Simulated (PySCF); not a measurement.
Molecule: `C[SiH3]`, CH₆Si.

Cartesian coordinates in Å; atom numbers follow the order of the lines, from 1:
```xyz
8

C    -0.9624   -0.1429    0.0077
Si    0.8986    0.1136   -0.0402
H    -1.4349    0.5500    0.7206
H    -1.2046   -1.1707    0.3188
H    -1.4108    0.0291   -0.9826
H     1.2345    1.5106   -0.4567
H     1.5383   -0.8292   -1.0099
H     1.4976   -0.1273    1.3095
```

Spin–spin couplings on one PBE0-D3(BJ)/def2-SVP geometry, PySCF, gas phase, non-relativistic, equivalent pairs averaged; isotopes ¹³C, ¹H, ²⁹Si; basis pcJ-1.

Reference values (Hz): ¹J(C1,H3) = 122.5 (measured; Green and Yates, arXiv:1403.0524 (values compiled by Lantto, Vaara, Helgaker 2002)); ²J(C1,H6) = 4.6 (measured; Green and Yates, arXiv:1403.0524 (values compiled by Lantto, Vaara, Helgaker 2002)); ³J(H3,H6) = 4.6 (measured; Green and Yates, arXiv:1403.0524 (values compiled by Lantto, Vaara, Helgaker 2002)); ¹J(Si2,H6) = -194.3 (measured; Malkina, Salahub, Malkin, J. Chem. Phys. 1996, 105, 8793).

Problem. How do the couplings (Hz) change with the functional? Times are CPU seconds on shared hosts with different chips, so compare them loosely.

Solution. 
| functional | functions | ¹J(C1,H3) | ²J(C1,H6) | ³J(H3,H6) | ¹J(Si2,H6) | mean abs. error | core-s |
| --- | --- | --- | --- | --- | --- | --- | --- |
| HF | 118 | 155.2 | 3.8 | 4.8 | -241.1 | 20.1 | 3.7 |
| LDA | 118 | 102.6 | 3.6 | 4.2 | -167.7 | 12.0 | 4.2 |
| PBE | 118 | 121.2 | 3.9 | 4.7 | -186.0 | 2.6 | 6.7 |
| KT2 | 118 | 127.8 | 3.6 | 6.0 | -212.1 | 6.4 | 7.2 |
| B3LYP | 118 | 132.1 | 5.7 | 5.0 | -207.5 | 6.1 | 6.7 |
| PBE0 | 118 | 124.3 | 3.9 | 4.6 | -193.3 | 0.9 | 7 |
| B97-2 | 118 | 119.0 | 4.3 | 4.4 | -205.0 | 3.7 | 7 |
| BHandHLYP | 118 | 140.9 | 6.1 | 5.1 | -219.1 | 11.3 | 7.1 |
| CAM-B3LYP | 118 | 129.2 | 5.8 | 5.0 | -203.2 | 4.3 | 9.2 |

Errors compare magnitudes, without vibrational corrections, and the largest couplings weigh most in the mean. Closest: PBE0; furthest: HF.

Hardware used for the timed runs behind this: one thread of Arm Neoverse V1 or Arm Neoverse V2. The machines were shared with other jobs.
